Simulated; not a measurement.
With r²SCAN in a plane-wave PAW code, ZnGa2Se4 in the tetragonal phase (I-4; Zn on 2b, Ga on 2d, Ga on 2a, Se on 8g) relaxes to a = 5.566 Å, c = 10.936 Å. Zn has 4 nearest neighbours from 2.47 Å (tetrahedral); Ga on 2d has 4 nearest neighbours from 2.42 Å (tetrahedral); Ga on 2a has 4 nearest neighbours from 2.42 Å (tetrahedral); Se has 3 nearest neighbours from 2.42 Å (trigonal pyramidal). Against the elements it lies at -0.77 eV/atom, with no fitted shifts.

It is gapped at this level: 2.04 eV (direct). The valence maximum lies at Γ and the conduction minimum at Γ.

Measured, for comparison: gap (eV) 2.20 [temperature not stated; phase assumed; as given in Sangtae Kim, Miso Lee, Changho Hong et al., Scientific Data (2020), doi:10.1038/s41597-020-00723-8] against 2.04 (no spin–orbit coupling). The calculation is for a static lattice.

The workflow started from a Materials Project entry (that database holds measured and hypothetical structures alike); the Crystallography Open Database copy checked does not list it. Whether it is the stable phase at ambient conditions was not checked. The cell was relaxed with r²SCAN under the symmetry of its start; whether a distortion lowers the energy is not shown. The references are the lowest solids computed at this level, not always the standard phases. Scalar-relativistic: spin–orbit coupling is off unless named, which matters more the heavier the elements.

Potentials: the later of the program's two PAW sets.
